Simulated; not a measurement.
For pyrite PtSb2, PBE (plane waves, PAW) gives:

```
Item                                                               Result
---------------------------------------------------------  --------------
lattice parameter a                                               6.553 Å
bulk modulus B0                                                   105 GPa
band gap at the measured cell (atoms relaxed with PBEsol)         0.00 eV
formation enthalpy                                         -0.467 eV/atom
```

**Question.** What does r²SCAN (plane waves, PAW) give for the same quantities?

**Answer.** 
- lattice constant a: 6.504 Å (shrinks by 0.7 %)
- bulk modulus: 116 GPa (grows by 10 %)
- band gap at the measured cell (atoms relaxed with PBEsol): 0.01 eV (hardly moves)
- formation enthalpy: -0.530 eV/atom (moves by -0.063 eV/atom)

For comparison: lattice constant a 6.44 Å (measured, temperature not stated, not corrected to a static lattice; as tabulated in Saeed et al. (2013), arXiv:1402.4256); band gap 0.11 eV (measured, low temperature, zero-point motion not removed; as tabulated in Saeed et al. (2013), arXiv:1402.4256).

Changes are worked out from the printed values.

Unless a cell is named, each level is at its own relaxed cell (PBE 23.45, r²SCAN 22.93 Å³/atom).

Levels without +SOC leave out spin–orbit coupling, which shifts energies and cells of such heavy elements.

Levels without +SOC have no spin–orbit coupling; where heavier elements are present it shifts gaps, mostly down, and can invert bands. A gap of zero means that the bands touch or overlap. Density-functional gaps are differences of (generalised) Kohn–Sham levels.

The crystal itself was run without spin with r²SCAN; a magnetic state was not tried in these runs.

Caveats: an element that serves as reference has a cell well above its measured volume (PBE); at the measured cell the gap of the solid is closed with PBE and all but closed with r²SCAN. The program's density-functional and Hartree–Fock values are scalar-relativistic unless marked +SOC, with PAW data made under PBE.
